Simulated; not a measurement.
# Data sheet: Fe (DFT)

Fe:
```xyz
1
Lattice="-1.3927 1.3927 1.3927 1.3927 -1.3927 1.3927 1.3927 1.3927 -1.3927" Properties=species:S:1:pos:R:3 pbc="T T T"
Fe     0.0000     0.0000     0.0000
```
Starting moments (μB, in the order of the atoms Fe): 2.1.

Space group Im-3m (No. 229), bcc (W type); conventional cell a = b = c = 2.785 Å, α = β = γ = 90.00°.

Method: the unnamed program at the PBEsol level (PAW). The cell and atoms are relaxed at this level. Other levels are named where they apply.

### Cell and energy

| Item | Value |
|---|---|
| Volume per atom | 10.81 Å³ |
| Density | 8.58 g/cm³ |

### Electronic structure

| Property | Result |
|---|---|
| Electronic character | metallic (no gap) |
| Density of states at the Fermi level | 0.94 states/eV per atom (mean over ±0.08 eV) |

### Magnetism

| Quantity | Result |
|---|---|
| Magnetic order | ferromagnetic |
| Net moment | 2.08 μB per atom |

### Mechanics

| Quantity | Result |
|---|---|
| Bulk modulus (Birch–Murnaghan fit) | 224 GPa |
| Pressure derivative B′ | 5.3 |
| Elastic constants (relaxed ions, GPa) | C11 = 324, C12 = 176, C44 = 137 |
| Mechanical stability | stable (all eigenvalues of C positive) |
| Hill bulk and shear moduli | 226 and 107 GPa |
| Young's modulus | 277 GPa |
| Poisson's ratio | 0.30 |
| Debye temperature from the elastic constants | 531 K |

Measured values beside these (the calculation is for a static lattice, so differences also hold thermal and zero-point effects unless the basis says static lattice):

```tsv
quantity	measured	PBEsol	basis and source
a (Å)	2.853	2.785	static lattice; 0 K; static lattice: zero-point anharmonic expansion removed; as given in Daniel Mejia-Rodriguez, S. B. Trickey, Physical review. B. (2018), arXiv:1807.09216
B₀ (GPa)	174	224	static lattice; 0 K; corrected for temperature and zero-point phonon effects; as given in H. Levämäki, M. P. J. Punkkinen, K. Kokko et al., Physical Review B (2014), arXiv:1402.3671
C11 (GPa)	243	324	0 K or low temperature; 4 K; as given in Xianwei Sha, R. E. Cohen, Physical Review B (2006), arXiv:cond-mat/0612308
C12 (GPa)	138	176	0 K or low temperature; 4 K; as given in Xianwei Sha, R. E. Cohen, Physical Review B (2006), arXiv:cond-mat/0612308
C44 (GPa)	122	137	0 K or low temperature; 4 K; as given in Xianwei Sha, R. E. Cohen, Physical Review B (2006), arXiv:cond-mat/0612308
```

Symmetry was held in the PBEsol relaxation. Magnetic state: ferromagnetic, chosen from 3 collinear starts compared on coarse meshes (ties went to the first, and starts can fall back to one state), not a proven ground state. Textbook magnetic order: ferromagnetic. As this level gives no gap, shear constants depend on the k-mesh and smearing (Fermi–Dirac, 0.1 eV here). On the denser mesh and wider smearing of the elastic run this cell carries a stress of 0.4 GPa.

Potentials: the earlier of the program's two PAW sets. The files were generated under PBE; for other functionals the program regenerates the frozen cores, and for LDA and PBEsol the local potential too.
